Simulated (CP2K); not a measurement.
**C2H2 (acetylene), step by step**

Aim: a series of 8 runs (PBE0/TZVP-MOLOPT-PBE0-GTH, UPBE0/TZVP-MOLOPT-PBE0-GTH) of C2H2. The setting varied is the cutoff. 

The calculation is run with CP2K 2026.2.

8 further runs of the same task are left out: 1 that didn't finish, 7 set aside as unsound or not needed.

**Experimental background.**

Acetylene, $\mathrm{C_2H_2}$: the free molecule

Acetylene is a linear, centrosymmetric molecule whose carbon atoms are joined by one $\sigma$ and two $\pi$ bonds, so a single rotational constant $B$ describes its end-over-end rotation and the first electron to leave is a $\pi_u$ electron.

For $^{12}\mathrm{C_2H_2}$, $B$ is $1.158021 \pm 0.000010$ cm$^{-1}$ in the level $\nu_1+2\nu_3$ and $1.162222 \pm 0.000037$ cm$^{-1}$ in the $\Sigma_g^+$ level with one quantum in each of the five normal modes, both from double resonant absorption with cavity ring-down detection [1]. Intracavity laser absorption at 296 K gives $1.175848 \pm 0.000038$ cm$^{-1}$ in $\nu_2+2\nu_4^2+\nu_5^{-1}$ [2]. These constants belong to vibrating molecules and lie below the equilibrium value, by roughly 2% in $\nu_1+2\nu_3$, chiefly because stretching excitation lengthens the mean bonds.

Isotopic substitution lowers $B$, and bending excitation splits it into e and f components. In $\nu_1+\nu_5$ of $^{12}\mathrm{C_2HD}$ they are 0.98639 and 0.99000 cm$^{-1}$ respectively; in $\nu_1+\nu_4$ of $^{12}\mathrm{C}^{13}\mathrm{CH_2}$ they are 1.14083 and 1.14623 cm$^{-1}$ [2].

The $\nu_5$ bend appears as a Q branch at 13.69 $\mu$m in Spitzer spectra of V4334 Sgr [3]. Combination bands of $^{12}\mathrm{C_2H_2}$ are centred at $3897.43 \pm 0.02$ cm$^{-1}$ ($\nu_3+\nu_4$) and $4091.17 \pm 0.01$ cm$^{-1}$ ($\nu_1+\nu_5$), from fits to high-$J$ lines [2]. The two higher levels have term values of $9663.3385 \pm 0.0010$ cm$^{-1}$ ($\nu_1+2\nu_3$) and $9775.0018 \pm 0.0045$ cm$^{-1}$ [1]. Earlier results for $\nu_1+2\nu_3$ are higher by one to five hundredths of a cm$^{-1}$; $J$-dependent perturbations are suggested as a possible cause of the difference from an earlier fit that used more lines [1]. Anharmonicity puts each CH-stretching quantum roughly 120 cm$^{-1}$ or more below its harmonic wavenumber, so these two levels lie several hundred cm$^{-1}$ below the harmonic sums.

Removing the $\pi_u$ electron adiabatically takes $11.406 \pm 0.006$ eV by photoionization mass spectrometry, the mean of five determinations with the onset read at the steepest ascent; the uncertainty is the probable error of any one of the five, not of their mean [6]. A threshold of 11.4 eV is quoted from earlier work [5]. In a supersonic beam, mass-analyzed threshold ionization places the line from $J''=1$ to $J^+=5/2$ of the $^2\Pi_{3/2}$ ion at 91954 cm$^{-1}$ [4], also about 11.4 eV, though this is a rotational line and not the rotationless origin.

Photoelectron imaging of effusive gas at a photon energy of 21.6 eV gives broad peaks at $11.72 \pm 0.61$ eV ($X\,^2\Pi_u$), $17.09 \pm 0.45$ eV ($A\,^2\Sigma_g^+$) and $18.76 \pm 0.40$ eV ($B\,^2\Sigma_u^+$) [5]. They are band positions, not onsets.

Fragment appearance energies quoted from earlier work are 18.1 eV for $\mathrm{C_2^+ + H_2}$, 22.7 eV for $\mathrm{C_2^+ + 2H}$, 19.4 eV for $\mathrm{CH_2^+ + C}$ and 20.7 eV for $\mathrm{CH^+ + CH}$ [5]. The two $\mathrm{C_2^+}$ channels were inferred from their separation, which matches the dissociation energy of $\mathrm{H_2}$ [5]. The 16.8 eV quoted for $\mathrm{C_2H^+}$ [5] is unusual, being below the usual 17.4 eV for $\mathrm{C_2H^+ + H}$, and is a doubtful test of the C–H bond energy.

Sources

[1] "Double resonant absorption measurement of acetylene symmetric vibrational states probed with cavity ring down spectroscopy" (2016, arXiv:1607.05953)
[2] "Acetylene weak bands at 2.5 $\mu$m from intracavity Cr2+:ZnSe laser absorption observed with time-resolved Fourier transform spectroscopy" (2006, arXiv:physics/0612003)
[3] "The infrared view of dust and molecules around V4334 Sgr (Sakurai's Object): a 20-year retrospective" (2020, arXiv:2002.00907)
[4] "Infrared spectroscopy of molecular ions in selected rotational and spin-orbit states" (2017, arXiv:1705.00832)
[5] "Coincident angle-resolved state-selective photoelectron spectroscopy of acetylene molecules: a candidate system for time-resolved dynamics" (2021, arXiv:2102.10122)
[6] "Mass Spectrometric Study of Photoionization. I. Apparatus and Initial Observations on Acetylene, Acetylene-d2, Benzene, and Benzene-d6" (1964, doi:10.6028/jres.068A.040)

The runs below aren't set against these values.

**1. The system as given**

The species is C2H2 (4 atoms), meant as a singlet with charge 0. SMILES: `C#C`. The shape is that of a PBE0-D4/def2-TZVP optimisation.

Bond lengths: C1–C2 1.197 Å, C1–H3 1.065 Å, C2–H4 1.065 Å. Angles: C1–C2–H4 180.0°, C2–C1–H3 180.0°.

**2. Energy and forces at PBE0/TZVP-MOLOPT-PBE0-GTH (core potential, admm exchange PBEX, admm type ADMM2) (run 1)**

Input file molecule.inp:

```
&GLOBAL
 PROJECT_NAME molecule
 RUN_TYPE ENERGY_FORCE
 PRINT_LEVEL MEDIUM
&END
&FORCE_EVAL
 METHOD Quickstep
 &DFT
  BASIS_SET_FILE_NAME BASIS_MOLOPT_UZH
  BASIS_SET_FILE_NAME BASIS_ADMM_UZH
  POTENTIAL_FILE_NAME POTENTIAL_UZH
  ! Quickstep
  &QS
   METHOD GPW
   EPS_DEFAULT 1.0E-10
  &END
  &MGRID
   CUTOFF 350
   REL_CUTOFF 50
   NGRIDS 4
  &END
  ! isolated system
  &POISSON
   PERIODIC NONE
   POISSON_SOLVER MULTIPOLE
  &END
  &SCF
   SCF_GUESS ATOMIC
   EPS_SCF 1.0E-06
   MAX_SCF 100
   ADDED_MOS 3
   &DIAGONALIZATION
    ALGORITHM STANDARD
   &END
   &MIXING
    METHOD DIRECT_P_MIXING
    ALPHA 0.4
   &END
  &END
  ! exchange and correlation
  &XC
   &XC_FUNCTIONAL
    &PBE
     SCALE_X 0.75
     SCALE_C 1.0
    &END
   &END
   ! exact exchange
   &HF
    FRACTION 0.25
    &SCREENING
     EPS_SCHWARZ 1.0E-09
    &END
    &MEMORY
     MAX_MEMORY 1750
    &END
   &END
  &END
  &AUXILIARY_DENSITY_MATRIX_METHOD
   ADMM_TYPE ADMM2
   EXCH_CORRECTION_FUNC PBEX
  &END
  &PRINT
   &MOMENTS
    PERIODIC F
    REFERENCE COM
    MAX_MOMENT 1
   &END
   &MO ON
    ENERGIES T
    OCCUPATION_NUMBERS T
    NDIGITS 6
    &EACH
     QS_SCF 0
    &END
    ADD_LAST NUMERIC
   &END
   &HIRSHFELD OFF
   &END
  &END
 &END
 ! structure
 &SUBSYS
  &CELL
   ABC 7.9 10 8.1
   PERIODIC NONE
  &END
  &COORD
   C      0.155500    -0.542100     0.200400
   C     -0.155500     0.542100    -0.200400
   H      0.432200    -1.506500     0.556900
   H     -0.432200     1.506500    -0.556900
  &END
  &TOPOLOGY
   &CENTER_COORDINATES
   &END
  &END
  &KIND C
   BASIS_SET ORB TZVP-MOLOPT-PBE0-GTH-q4
   BASIS_SET AUX_FIT admm-dzp-q4
   POTENTIAL GTH-PBE0-q4
  &END
  &KIND H
   BASIS_SET ORB TZVP-MOLOPT-PBE0-GTH-q1
   BASIS_SET AUX_FIT admm-dzp-q1
   POTENTIAL GTH-PBE0-q1
  &END
 &END
 ! extra output
 &PRINT
  &FORCES ON
  &END
 &END
&END
```

Launch:

```
$ OMP_NUM_THREADS=2 cp2k.psmp molecule.inp > molecule.out
```

What it wrote:

```text
CP2K| version string:                                       CP2K version 2026.2
[...]
 GLOBAL| Method name                                                        CP2K
[...]
 GLOBAL| Run type                                                   ENERGY_FORCE
[...]
 DFT| Spin restricted Kohn-Sham (RKS) calculation                            RKS
 DFT| Multiplicity                                                             1
[...]
 DFT| Charge                                                                   0
[...]
 FUNCTIONAL| PBE:
 QS| Method:                                                                 GPW
[...]
 QS| Density cutoff [a.u.]:                                                175.0
[...]
 QS| Relative density cutoff [a.u.]:                                        25.0
[...]
                             - Atoms:                                          4
[...]
                             - Spherical basis functions:                     46
[...]
 Number of electrons:                                                         10
[...]
     1 P_Mix/Diag. 0.40E+00    0.8     1.04125654       -11.0813719324 -1.11E+01
[...]
    15 DIIS/Diag.  0.17E-06    0.6     0.00000013       -12.4598484727 -3.30E-12
  *** SCF run converged in    15 steps ***
[...]
  Overlap energy of the core charge distribution:               0.00001957467088
  Self energy of the core charge distribution:                -29.35218771827427
  Core Hamiltonian energy:                                      9.09624971709491
  Hartree energy:                                              11.84942167101524
  Exchange-correlation energy:                                 -3.18060938164297
  Hartree-Fock Exchange energy:                                -0.87274233557169
  Total energy:                                               -12.45984847270789
[...]
 ENERGY| Total FORCE_EVAL ( QS ) energy [hartree]            -12.459848472707723
 FORCES| Atomic forces [hartree/bohr]
 FORCES|   Atom     x               y               z               |f|
 FORCES|      1  2.93293928E-03 -9.96603875E-03  3.66552799E-03   1.10163586E-02
 FORCES|      2 -2.93293861E-03  9.96603718E-03 -3.66552755E-03   1.10163568E-02
 FORCES|      3  3.14549378E-04 -9.65006607E-04  4.02444446E-04   1.09185191E-03
 FORCES|      4 -3.14550008E-04  9.65008179E-04 -4.02444875E-04   1.09185364E-03
 FORCES| Sum     3.95477154E-11 -1.40156398E-12  1.01534171E-11
 FORCES| Total atomic force                                       4.08543517E-11
[...]
```

Run time: 12 s. Hardware: 2 threads of Intel Xeon Platinum 8488C (Sapphire Rapids), shared host; peak memory 0.8 GiB.

**3. The doublet cation: energy and forces at UPBE0/TZVP-MOLOPT-PBE0-GTH (core potential, admm exchange PBEX, admm type ADMM2) (run 2)**

Input file job.inp:

```
&GLOBAL
    PROJECT_NAME job
    RUN_TYPE ENERGY_FORCE
    PRINT_LEVEL MEDIUM
&END GLOBAL
&FORCE_EVAL
    METHOD QS
    &DFT
        BASIS_SET_FILE_NAME BASIS_MOLOPT_UZH
        BASIS_SET_FILE_NAME BASIS_ADMM_UZH
        POTENTIAL_FILE_NAME POTENTIAL_UZH
        CHARGE 1
        MULTIPLICITY 2
        UKS T
        &QS
            METHOD GPW
            EPS_DEFAULT 1.0E-10
        &END QS
        &MGRID
            CUTOFF 350
            REL_CUTOFF 50
            NGRIDS 4
        &END MGRID
        &POISSON
            PERIODIC NONE
            POISSON_SOLVER MULTIPOLE
        &END POISSON
        &SCF
            SCF_GUESS ATOMIC
            EPS_SCF 1.0E-06
            MAX_SCF 30
            &OT
                MINIMIZER DIIS
                PRECONDITIONER FULL_SINGLE_INVERSE
            &END OT
            &OUTER_SCF
                EPS_SCF 1.0E-06
                MAX_SCF 10
            &END OUTER_SCF
        &END SCF
        &XC
            &XC_FUNCTIONAL
                &PBE
                    SCALE_X 0.75
                    SCALE_C 1.0
                &END PBE
            &END XC_FUNCTIONAL
            &HF
                FRACTION 0.25
                &SCREENING
                    EPS_SCHWARZ 1.0E-09
                &END SCREENING
                &MEMORY
                    MAX_MEMORY 1750
                &END MEMORY
            &END HF
        &END XC
        &AUXILIARY_DENSITY_MATRIX_METHOD
            ADMM_TYPE ADMM2
            EXCH_CORRECTION_FUNC PBEX
        &END AUXILIARY_DENSITY_MATRIX_METHOD
        &PRINT
            &MOMENTS
                PERIODIC F
                REFERENCE COM
                MAX_MOMENT 1
            &END MOMENTS
            &MO_CUBES
                NLUMO 1
                NHOMO -1
                WRITE_CUBE F
            &END MO_CUBES
            &HIRSHFELD OFF
            &END HIRSHFELD
        &END PRINT
    &END DFT
    &SUBSYS
        &CELL
            ABC 7.9 10 8.1
            PERIODIC NONE
        &END CELL
        &COORD
            C      0.155500    -0.542100     0.200400
            C     -0.155500     0.542100    -0.200400
            H      0.432200    -1.506500     0.556900
            H     -0.432200     1.506500    -0.556900
        &END COORD
        &TOPOLOGY
            &CENTER_COORDINATES
            &END CENTER_COORDINATES
        &END TOPOLOGY
        &KIND C
            BASIS_SET ORB TZVP-MOLOPT-PBE0-GTH-q4
            BASIS_SET AUX_FIT admm-dzp-q4
            POTENTIAL GTH-PBE0-q4
        &END KIND
        &KIND H
            BASIS_SET ORB TZVP-MOLOPT-PBE0-GTH-q1
            BASIS_SET AUX_FIT admm-dzp-q1
            POTENTIAL GTH-PBE0-q1
        &END KIND
    &END SUBSYS
    &PRINT
        &FORCES ON
        &END FORCES
    &END PRINT
&END FORCE_EVAL
```

Launch:

```
$ OMP_NUM_THREADS=2 cp2k.psmp -i job.inp -o job.out
```

What it wrote:

```text
CP2K| version string:                                       CP2K version 2026.2
[...]
 GLOBAL| Method name                                                        CP2K
[...]
 GLOBAL| Run type                                                   ENERGY_FORCE
[...]
 DFT| Spin unrestricted (spin-polarized) Kohn-Sham calculation               UKS
 DFT| Multiplicity                                                             2
[...]
 DFT| Charge                                                                   1
[...]
 FUNCTIONAL| PBE:
 QS| Method:                                                                 GPW
[...]
 QS| Density cutoff [a.u.]:                                                175.0
[...]
 QS| Relative density cutoff [a.u.]:                                        25.0
[...]
                             - Atoms:                                          4
[...]
                             - Spherical basis functions:                     46
[...]
 Number of electrons:                                                          5
[...]
     1 OT DIIS     0.80E-01    1.4     0.13875207       -10.5609950272 -1.06E+01
[...]
    22 OT DIIS     0.80E-01    1.2     0.00000078       -12.0462344419 -4.16E-09
  *** SCF run converged in    22 steps ***
[...]
  Overlap energy of the core charge distribution:               0.00001957467088
  Self energy of the core charge distribution:                -29.35218771827427
  Core Hamiltonian energy:                                      8.83327754674755
  Hartree energy:                                              12.24134236301003
  Exchange-correlation energy:                                 -2.95591863392052
  Hartree-Fock Exchange energy:                                -0.81276757410184
  Total energy:                                               -12.04623444186817
[...]
  Dipole moment [Debye]
    X= -0.9627536E-06 Y=  0.4080730E-05 Z= -0.1509137E-05  Total=      0.0000045
[...]
 HOMO - LUMO gap [eV] :    3.274517
[...]
 ENERGY| Total FORCE_EVAL ( QS ) energy [hartree]            -12.046234441908993
 FORCES| Atomic forces [hartree/bohr]
 FORCES|   Atom     x               y               z               |f|
 FORCES|      1  2.36070307E-02 -8.23406524E-02  3.04000063E-02   9.08924381E-02
 FORCES|      2 -2.36069698E-02  8.23404465E-02 -3.03999293E-02   9.08922101E-02
 FORCES|      3  3.31211540E-03 -1.14799697E-02  4.24234141E-03   1.26790092E-02
 FORCES|      4 -3.31217597E-03  1.14801756E-02 -4.24241712E-03   1.26792367E-02
 FORCES| Sum     3.33616898E-10  4.82929877E-11  1.30053400E-09
 FORCES| Total atomic force                                       1.34351075E-09
[...]
```

Wall time 2.9 min (2 threads of Intel Xeon Platinum 8488C (Sapphire Rapids), shared host); peak memory 0.96 GiB.

Runs 3 to 7 aren't shown in full; the table further down has their settings and results.

**4. The doublet cation: energy and forces at UPBE0/TZVP-MOLOPT-PBE0-GTH (core potential, admm exchange PBEX, admm type ADMM2) (run 8)**

Input file qs.inp:

```
&GLOBAL
    PROJECT_NAME qs
    RUN_TYPE ENERGY_FORCE
    PRINT_LEVEL MEDIUM
&END GLOBAL

&FORCE_EVAL
    METHOD Quickstep
    &DFT
        BASIS_SET_FILE_NAME BASIS_MOLOPT_UZH
        BASIS_SET_FILE_NAME BASIS_ADMM_UZH
        POTENTIAL_FILE_NAME POTENTIAL_UZH
        CHARGE 1
        MULTIPLICITY 2
        UNRESTRICTED_KOHN_SHAM T
        &QS
            METHOD GPW
            EPS_DEFAULT 1.0E-10
        &END QS
        &MGRID
            CUTOFF 800
            REL_CUTOFF 50
            NGRIDS 4
        &END MGRID
        &POISSON
            PERIODIC NONE
            POISSON_SOLVER MULTIPOLE
        &END POISSON
        &SCF
            SCF_GUESS ATOMIC
            EPS_SCF 1.0E-06
            MAX_SCF 30
            &OT
                MINIMIZER DIIS
                PRECONDITIONER FULL_SINGLE_INVERSE
            &END OT
            &OUTER_SCF
                EPS_SCF 1.0E-06
                MAX_SCF 10
            &END OUTER_SCF
        &END SCF
        &XC
            &XC_FUNCTIONAL
                &PBE
                    SCALE_X 0.75
                    SCALE_C 1.0
                &END PBE
            &END XC_FUNCTIONAL
            &HF
                FRACTION 0.25
                &SCREENING
                    EPS_SCHWARZ 1.0E-09
                &END SCREENING
                &MEMORY
                    MAX_MEMORY 1750
                &END MEMORY
            &END HF
        &END XC
        &AUXILIARY_DENSITY_MATRIX_METHOD
            ADMM_TYPE ADMM2
            EXCH_CORRECTION_FUNC PBEX
        &END AUXILIARY_DENSITY_MATRIX_METHOD
        &PRINT
            &MOMENTS
                PERIODIC F
                REFERENCE COM
                MAX_MOMENT 1
            &END MOMENTS
            &MO_CUBES
                NLUMO 1
                NHOMO -1
                WRITE_CUBE F
            &END MO_CUBES
            &HIRSHFELD OFF
            &END HIRSHFELD
        &END PRINT
    &END DFT
    &SUBSYS
        &CELL
            ABC 7.9 10 8.1
            PERIODIC NONE
        &END CELL
        &COORD
            C      0.155500    -0.542100     0.200400
            C     -0.155500     0.542100    -0.200400
            H      0.432200    -1.506500     0.556900
            H     -0.432200     1.506500    -0.556900
        &END COORD
        &TOPOLOGY
            &CENTER_COORDINATES
            &END CENTER_COORDINATES
        &END TOPOLOGY
        &KIND C
            BASIS_SET ORB TZVP-MOLOPT-PBE0-GTH-q4
            BASIS_SET AUX_FIT admm-dzp-q4
            POTENTIAL GTH-PBE0-q4
        &END KIND
        &KIND H
            BASIS_SET ORB TZVP-MOLOPT-PBE0-GTH-q1
            BASIS_SET AUX_FIT admm-dzp-q1
            POTENTIAL GTH-PBE0-q1
        &END KIND
    &END SUBSYS
    &PRINT
        &FORCES ON
        &END FORCES
    &END PRINT
&END FORCE_EVAL
```

Launch:

```
$ OMP_NUM_THREADS=2 cp2k.psmp -i qs.inp > qs.out 2>&1
```

What it wrote:

```text
CP2K| version string:                                       CP2K version 2026.2
 CP2K| Input file name                                                    qs.inp

[... 388 lines left out ...]
  Decoupling Energy:                                               0.0928686293
[... 173 lines left out ...]
  Decoupling Energy:                                               0.0928675860
[... 173 lines left out ...]
  Decoupling Energy:                                               0.0928673887
[... 173 lines left out ...]
  Decoupling Energy:                                               0.0928672616
[... 164 lines left out ...]
  Hartree energy:                                              12.24129104406154
[... 165 lines left out ...]
  Decoupling Energy:                                               0.0928673828
    26 OT SD       0.80E-01    8.3     0.00001523       -12.0462783574 -7.68E-09
```

Run time: 44 min. Hardware: 2 threads of Intel Xeon Platinum 8488C (Sapphire Rapids), shared host.

The run was cut off at its time limit.

**5. The series**

```csv
run,level,cutoff,iteration cap,partner,energy (Eh),HOMO energy (eV),LUMO energy (eV),largest force (eV/Å),wall time
1,"PBE0/TZVP-MOLOPT-PBE0-GTH (core potential, admm exchange PBEX, admm type ADMM2)",350,100,base,-12.459848,-8.31,0.79,0.566,12 s
2,"UPBE0/TZVP-MOLOPT-PBE0-GTH (core potential, admm exchange PBEX, admm type ADMM2)",350,30,cation,-12.046234,-17.45,-14.17,4.674,2.9 min
3,"PBE0/TZVP-MOLOPT-PBE0-GTH (core potential, admm exchange PBEX, admm type ADMM2)",450,100,base,-12.459856,-8.31,0.79,0.566,27 s
4,"UPBE0/TZVP-MOLOPT-PBE0-GTH (core potential, admm exchange PBEX, admm type ADMM2)",450,30,cation,-12.046355,-17.45,-14.17,4.675,6.7 min
5,"PBE0/TZVP-MOLOPT-PBE0-GTH (core potential, admm exchange PBEX, admm type ADMM2)",600,100,base,-12.459855,-8.31,0.79,0.565,44 s
6,"UPBE0/TZVP-MOLOPT-PBE0-GTH (core potential, admm exchange PBEX, admm type ADMM2)",600,30,cation,-12.046353,-17.45,-14.17,4.674,15 min
7,"PBE0/TZVP-MOLOPT-PBE0-GTH (core potential, admm exchange PBEX, admm type ADMM2)",800,100,base,-12.459854,-8.31,0.79,0.566,75 s
8,"UPBE0/TZVP-MOLOPT-PBE0-GTH (core potential, admm exchange PBEX, admm type ADMM2)",800,30,cation,timeout,–,–,–,44 min
```

Convergence of the total energy of singlet C2H2 with the cutoff, against the last point:

```csv
cutoff,from the last (mEh),wall time
350 Ry,+0.006,12 s
450 Ry,-0.001,27 s
600 Ry,-0.000,44 s
800 Ry,+0.000,75 s
```

Convergence of the dipole moment of singlet C2H2 with the cutoff, against the last point:

```csv
cutoff,from the last (D),wall time
350 Ry,+0.0000,12 s
450 Ry,+0.0000,27 s
600 Ry,+0.0000,44 s
800 Ry,+0.0000,75 s
```

The value doesn't move at all over this range, so the setting doesn't bear on it here; the zeros show no convergence.

**6. Results**

| quantity | value |
| --- | --- |
| run 7, PBE0/TZVP-MOLOPT-PBE0-GTH: total energy | -12.45985 Eh |
| run 7, PBE0/TZVP-MOLOPT-PBE0-GTH: dipole moment | 0.00 D |
| run 7, PBE0/TZVP-MOLOPT-PBE0-GTH: HOMO energy | -8.31 eV |
| run 7, PBE0/TZVP-MOLOPT-PBE0-GTH: LUMO energy | 0.79 eV |
| run 7, PBE0/TZVP-MOLOPT-PBE0-GTH: HOMO–LUMO gap | 9.09 eV |
| run 7, PBE0/TZVP-MOLOPT-PBE0-GTH: largest force on an atom | 0.566 eV/Å |
| vertical ionisation energy (to the doublet cation) (run 1, cutoff 350) | 11.255 eV |
| vertical ionisation energy (to the doublet cation) (run 3, cutoff 450) | 11.252 eV |
| vertical ionisation energy (to the doublet cation) (run 5, cutoff 600) | 11.252 eV |

In words: The vertical ionisation energy comes to 11.26 eV (260 kcal/mol). −ε(HOMO) before ionisation, 8.31 eV, is 2.95 eV below this ionisation energy. The vertical ionisation energy comes to 11.25 eV (259 kcal/mol). The vertical ionisation energy comes to 11.25 eV (1086 kJ/mol). All runs together took 71 min, the longest 44 min. 1 of the 8 runs did not end normally.
